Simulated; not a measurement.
**SiH₃ (doublet): trial inputs and their diagnosis**

3 inputs are run for SiH₃ (doublet) as typed; the log has to tell whether the result can be used and what must change.

Computed with an electronic-structure code, Gaussian basis. Level: the settings change from run to run.

17 further runs of the same task are left out: 2 for a known fault of the program, 6 that didn't finish, 9 set aside as unsound or not needed.

**1. The geometry**

The geometry is a PBE0/def2-TZVP stationary point (not a proven minimum).

4 atoms, charge 0, spin multiplicity 2.

Atoms are counted from 1 here; the program's logs count them from 0.

Bond lengths: Si1–H2 1.486 Å, Si1–H3 1.486 Å, Si1–H4 1.486 Å. Angles: H2–Si1–H3 111.3°, H2–Si1–H4 111.3°, H3–Si1–H4 111.3°.

**2. Try 1**

Input file in.yaml:

```yaml
crystal:
  periodic: [false, false, false]
  atoms:
    - {symbol: Si, position_ang: [0.000090, -0.000062, -0.043737]}
    - {symbol: H, position_ang: [1.415348, 0.014593, 0.409118]}
    - {symbol: H, position_ang: [-0.721058, 1.220018, 0.403029]}
    - {symbol: H, position_ang: [-0.696788, -1.232882, 0.406559]}
basis:
  gaussian: {orbitals: def2-TZVP}
magnetization: {spin_polarized: false, initial_magnetization: 1}
correlation: {active_space: {window: {electrons: 3, orbitals: 3}, states: [{multiplicity: 2, weights: [1, 1, 1, 1, 1, 1, 1, 1, 1, 1, 1, 1, 1, 1, 1, 1, 1, 1, 1, 1, 1, 1, 1, 1, 1, 1, 1, 1, 1, 1]}]}}
scf: {omitted_lower_state_checks: [cluster_reference]}
```

The run is started by

```console
$ dft run in.yaml --threads 1 --pin off --events-out ev --progress --plain --max-ram 2393MiB
```

Output:

```text
Functional definition: HF
  name "HF"
  cite "Fock, Z. Phys. 61, 126 (1930) doi:10.1007/BF01340294"
  parent pbe
  exchange = exact_x
  correlation = 0
these checks for a lower state are left out or cut short: cluster_reference
761 factors; integrals over basis functions are off by at most 1.6e-7 eV
mean field evaluation 1: about -7907.8664 eV, gradient 9.0e0 eV
mean field evaluation 2: about -7907.8726 eV, gradient 9.0e0 eV
mean field evaluation 4: about -7908.5803 eV, gradient 6.8e-1 eV
mean field evaluation 8: about -7908.5858 eV, gradient 3.9e-3 eV
mean field -7908.58580526 eV, -290.6351677115 hartree, gradient 3.2e-6 eV, S^2 0.750000; 0 other end points of the search recorded, 0 dependent functions left out
reference -7908.58580526 eV, -290.6351677115 hartree; 9, 8 occupied and 46, 47 virtual orbitals, 761 factors
Error: 30 states are sought, and the space of determinants holds 8 states of this symmetry and spin
```

It took 0.36 s on 1 thread of Arm Neoverse V1, shared host.

What is wrong: The run stopped with an error. The list of states asked for (weights, spin or count) can't be met. Fix: mend what the message names.

**3. Try 2**

Input file in.yaml:

```yaml
crystal:
  periodic: [false, false, false]
  atoms:
    - {symbol: Si, position_ang: [0.000090, -0.000062, -0.043737]}
    - {symbol: H, position_ang: [1.415348, 0.014593, 0.409118]}
    - {symbol: H, position_ang: [-0.721058, 1.220018, 0.403029]}
    - {symbol: H, position_ang: [-0.696788, -1.232882, 0.406559]}
basis:
  gaussian: {orbitals: cc-pVDZ}
magnetization: {spin_polarized: false, initial_magnetization: 1}
hamiltonian: {pseudopotentials: {relativity: scalar}}
correlation: {method: sc_nevpt2, electrons: all}
```

Launched as before.

Output:

```text
Error: this correlation method needs an active space: name one as the reference
```

Run time: 0.03 s. Hardware: 1 thread of Arm Neoverse V1, shared host.

**Diagnosis.** The run was refused. This method needs an active space and has none. Fix: add an active_space block.

**4. Try 3**

Input file in.yaml:

```yaml
crystal:
  periodic: [false, false, false]
  atoms:
    - {symbol: Si, position_ang: [0.000090, -0.000062, -0.043737]}
    - {symbol: H, position_ang: [1.415348, 0.014593, 0.409118]}
    - {symbol: H, position_ang: [-0.721058, 1.220018, 0.403029]}
    - {symbol: H, position_ang: [-0.696788, -1.232882, 0.406559]}
basis:
  gaussian: {orbitals: cc-pVDZ}
magnetization: {spin_polarized: false, initial_magnetization: 7}
correlation: {active_space: {ras: {orbitals: [0, 7, 21], electrons: 7, max_holes: 3, max_particles: 3}, fixed_orbitals: true}}
```

Same command.

Output:

```text
Functional definition: HF
  name "HF"
  cite "Fock, Z. Phys. 61, 126 (1930) doi:10.1007/BF01340294"
  parent pbe
  exchange = exact_x
  correlation = 0
311 factors; integrals over basis functions are off by at most 1.1e-3 eV
mean field evaluation 1: about -7880.6066 eV, gradient 1.6e1 eV
mean field evaluation 2: about -7880.6238 eV, gradient 1.6e1 eV
mean field evaluation 4: about -7883.7630 eV, gradient 8.5e-1 eV
mean field evaluation 8: about -7883.7749 eV, gradient 3.1e-4 eV
a density is far from that of the atoms, so the factors are made again for it
351 factors; integrals over basis functions are off by at most 1.0e-3 eV
mean field evaluation 16: about -7880.6066 eV, gradient 1.6e1 eV
mean field -7883.77518664 eV, -289.7233942942 hartree, gradient 4.1e-6 eV, S^2 15.750000; 1 other end points of the search recorded, 0 dependent functions left out
reference -7883.77518664 eV, -289.7233942942 hartree; 12, 5 occupied and 21, 28 virtual orbitals, 351 factors
state -7884.64723531 eV, -289.7554414917 hartree
Total energy: -7884.64723531 eV, -289.7554414917 hartree
```

Wall time 1.4 s (1 thread of Arm Neoverse V1, shared host).

What is wrong: The run converged, which proves nothing about the input. Far too many unpaired electrons are asked for. Its energy belongs to the state of multiplicity 8, not to the doublet that was meant. Fix: set initial_magnetization to that of the wanted state.

**5. Summary**

```tsv
try	level	ended	cause	time
1	CASSCF(3,3)/def2-TZVP	stopped by an error	the list of states asked for (weights, spin or count) can't be met	0.36 s
2	'sc_nevpt2'/cc-pVDZ	refused	this method needs an active space and has none	0.03 s
3	CISDT/cc-pVDZ	converged	far too many unpaired electrons are asked for	1.4 s
```

1 stopped by an error, 1 refused, 1 converged. The input that converges on a wrong geometry or spin is the dangerous one: no error points at it, so geometry and ⟨S²⟩ have to be checked.
